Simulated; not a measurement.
# Data sheet: TiRu (DFT)

TiRu:
```
CELL_PARAMETERS angstrom
      3.04561     0.00000     0.00000
      0.00000     3.04561     0.00000
      0.00000     0.00000     3.04561
ATOMIC_POSITIONS crystal
  Ti 0.50000 0.50000 0.50000
  Ru 0.00000 0.00000 0.00000
```

Space group Pm-3m (No. 221), CsCl type; conventional cell a = 3.0456 Å, b = 3.0456 Å, c = 3.0456 Å, α = 90.00°, β = 90.00°, γ = 90.00°.

Method: the unnamed program at the PBEsol level (PAW). The cell and atoms are relaxed at this level. Other levels are named where they apply.

### Cell and energy

Volume per atom: 14.13 Å³
Density: 8.75 g/cm³
Formation energy from the elements (no fitted shifts): -0.75 eV/atom

### Electronic structure

- Electronic character: metallic (no gap)
- Density of states at the Fermi level: 0.25 states/eV per atom (mean over ±0.08 eV)
- Gap with spin–orbit coupling: none (metallic)

### Mechanics

- Bulk modulus (Birch–Murnaghan fit): 233 GPa
- Pressure derivative B′: 4.3
- Elastic constants (relaxed ions, GPa): C11 = 447, C12 = 127, C44 = 92.7
- Mechanical stability: stable (all eigenvalues of C positive)
- Hill bulk and shear moduli: 234 and 115 GPa
- Young's modulus: 297 GPa
- Poisson's ratio: 0.29
- Debye temperature from the elastic constants: 499 K

### Charges

- Bader charges = Ti +1.29, Ru -1.29 e

Measured values beside these (the calculation is for a static lattice, so differences also hold thermal and zero-point effects unless the basis says static lattice):

| quantity | measured | PBEsol | basis and source |
|---|---|---|---|
| ΔH_f (eV/atom) | -0.80 | -0.75 | room temperature; 298 K; as given in Amanda Wang, Ryan Kingsbury, Matthew McDermott et al., Scientific Reports (2021), doi:10.1038/s41598-021-94550-5 |

The workflow started from an entry of the Crystallography Open Database (COD). Its standing as an ambient phase is unchecked. The cell was relaxed with PBEsol under the symmetry of its start; its stability against distortions is not shown here. No spin polarisation was allowed. As this level gives no gap, shear constants depend on the k-mesh and smearing (Fermi–Dirac, 0.1 eV here). The references are the lowest solids computed at this level, not always the standard phases. Scalar-relativistic: spin–orbit coupling is off unless named, which matters more the heavier the elements.

Potentials: the later of the program's two PAW sets.
